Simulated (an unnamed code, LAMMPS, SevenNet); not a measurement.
**Ladder of methods for the bulk modulus B0 of rock-salt BaO**

Reference value: 74.1 GPa (measured, 300 K, no zero-point or thermal correction; as tabulated in Santana et al. (2016), arXiv:1608.06321).

```json
[
 {"level (code)": "ionic model lewis1985b (shell model, LAMMPS)", "value (GPa)": "78.6", "cell (Å³/atom)": "20.94", "difference (%)": "+6.1"},
 {"level (code)": "SevenNet-l3i5", "value (GPa)": "68.9", "cell (Å³/atom)": "22.09", "difference (%)": "-7.0"},
 {"level (code)": "LDA (unnamed code)", "value (GPa)": "85.9", "cell (Å³/atom)": "20.06", "difference (%)": "+15.9"},
 {"level (code)": "PBE (unnamed code)", "value (GPa)": "69.1", "cell (Å³/atom)": "21.65", "difference (%)": "-6.7"},
 {"level (code)": "RPBE (unnamed code)", "value (GPa)": "61.4", "cell (Å³/atom)": "22.43", "difference (%)": "-17.1"},
 {"level (code)": "PBE-D3(BJ) (unnamed code)", "value (GPa)": "73.3", "cell (Å³/atom)": "21.12", "difference (%)": "-1.1"},
 {"level (code)": "PBEsol-D3(BJ) (unnamed code)", "value (GPa)": "83.6", "cell (Å³/atom)": "20.13", "difference (%)": "+12.8"},
 {"level (code)": "rVV10 (unnamed code)", "value (GPa)": "74.0", "cell (Å³/atom)": "21.65", "difference (%)": "-0.1"},
 {"level (code)": "B3LYP (VWN-RPA form) (unnamed code)", "value (GPa)": "70.5", "cell (Å³/atom)": "21.95", "difference (%)": "-4.9"},
 {"level (code)": "LC-ωPBE (unnamed code)", "value (GPa)": "77.6", "cell (Å³/atom)": "21.10", "difference (%)": "+4.7"},
 {"level (code)": "PBE0 (unnamed code)", "value (GPa)": "75.9", "cell (Å³/atom)": "21.15", "difference (%)": "+2.4"},
 {"level (code)": "Hartree–Fock (unnamed code)", "value (GPa)": "72.6", "cell (Å³/atom)": "22.38", "difference (%)": "-2.0"}
]
```

The reference is not for a static lattice or low temperature, so close values are not ranked against it.

The measured value isn't corrected to a static lattice, so vibrations enter the comparison. A static lattice is as a rule stiffer than a warm one, by over a tenth in soft solids.  Each level is taken at its own relaxed cell. Cutoffs and k meshes differ between the levels. The unnamed code's density-functional and Hartree–Fock values are scalar-relativistic unless marked +SOC, with PAW data made under PBE.

Empirical potentials (ionic model lewis1985b) are fitted to chosen data: where that held the value shown, agreement is built in, and what lay outside the fit can be far off. Machine-learned potentials (SevenNet-l3i5) are trained on DFT data: a solid inside that data is no test of them.

Differences are worked out from the printed values.

The unnamed code is a quantum-chemistry and plane-wave program.
